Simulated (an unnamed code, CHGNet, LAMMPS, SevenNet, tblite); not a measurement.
## Elastic constant C12 of rock-salt KI: levels of theory against measurement

Reference value: 4.5 GPa (measured, temperature not stated, no zero-point or thermal correction; as tabulated in Oses et al. (2018), arXiv:1811.08464).

```
level (code)                                                     value (GPa)  cell (Å³/atom)  difference (%)
---------------------------------------------------------------  -----------  --------------  --------------
ionic model catlow1977 (shell model, LAMMPS)                            3.62           41.88           -19.6
ionic model joung2008 (rigid ions, set for SPC/E water, LAMMPS)         6.63           42.95             +47
GFN2-xTB (tblite)                                                       4.17           49.91            -7.3
CHGNet 0.3.0                                                            7.45           47.86             +66
SevenNet-l3i5                                                           4.30           46.51            -4.4
LDA (unnamed code)                                                            3.85           39.61           -14.4
PBE (unnamed code)                                                            3.85           46.30           -14.4
PBEsol (unnamed code)                                                         3.47           43.01             -23
r²SCAN (unnamed code)                                                         3.40           44.59             -24
HSE06 (unnamed code)                                                          3.85           45.56           -14.4
PBE0 (unnamed code)                                                           3.79           45.49           -15.8
```

The reference's temperature isn't stated, so close values are not ranked against it. Off by more than 25 %, or 35 % on the side where a correction would as a rule narrow the miss (bounds picked here): CHGNet 0.3.0 (+66 %), ionic model joung2008 (+47 %).

The measured value isn't corrected to a static lattice, so vibrations enter the comparison.  GFN2-xTB: the method was fitted mainly to molecules. GFN2-xTB: the run uses a supercell at the zone centre in place of a k mesh. Each level is taken at its own relaxed cell. Cutoffs differ between the levels. The unnamed code's density-functional and Hartree–Fock values are scalar-relativistic unless marked +SOC, with PAW data made under PBE.

Empirical potentials (ionic model catlow1977, ionic model joung2008) are fitted to chosen data: where that held the value shown, agreement is built in, and what lay outside the fit can be far off. Machine-learned potentials (CHGNet 0.3.0, SevenNet-l3i5) are trained on DFT data: a solid inside that data is no test of them.

Differences are worked out from the printed values.

The unnamed code is a program for electronic structure.
